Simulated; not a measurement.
With DFT-r²SCAN with PAW potentials, BeO in the wurtzite structure (P6_3mc) relaxes to a = 2.691 Å, c = 4.370 Å. Be has 4 nearest neighbours from 1.64 Å (tetrahedral); O has 4 nearest neighbours from 1.64 Å (tetrahedral). Its formation energy from the elements is -285 kJ/mol of atoms, with no fitted shifts.

The Kohn–Sham gap is 8.55 eV (direct). The valence maximum lies at Γ and the conduction minimum at Γ. The screened hybrid HSE06 puts the gap at 9.57 eV. Electrons at the band edge weigh 0.53, 0.61, 0.61 mₑ (principal values). The hole mass is 0.38, 3.3, 3.3 mₑ (principal values).

The bulk modulus is 225 GPa. The relaxed-ion elastic constants in GPa are C11 = 462, C12 = 126, C13 = 87.5, C33 = 502, C44 = 149. The elastic constants imply a Debye temperature near 1280 K. Perturbation theory gives ε∞ = 2.93 (xx = yy), 2.98 (zz). Letting the ions move raises it to ε0 = 6.69 (xx = yy), 7.47 (zz). Born charges are Be +1.83, O -1.83 e. The phonon dispersion is stable (no imaginary branch). Without the LO–TO term the highest mode at Γ lies at 897 cm^-1. Bader charges are Be +1.76, O -1.76 e.

Measured, for comparison: gap (eV) 11.29 [Γ/Γ; static lattice; as given in Anna Miglio, Véronique Brousseau-Couture, Emile Godbout et al., npj Computational Materials (2020), arXiv:2011.12765] against 8.55; HSE06 9.57; ε∞ 2.95 [temperature not stated; as given in Jiangang He, Cesare Franchini, Journal of Physics Condensed Matter (2017), arXiv:1706.08159] against 2.95; K_Hill (GPa) 224 [temperature not stated; as given in Cormac Toher, Corey Oses, Jose J. Plata et al., Physical Review Materials (2017), arXiv:1611.05714] against 225. The calculation is for a static lattice.

The cell was relaxed with r²SCAN under the symmetry of its start. The references are the lowest solids computed at this level, not always the standard phases (solids in place of the gases).

Potentials: the later of the program's two PAW sets.
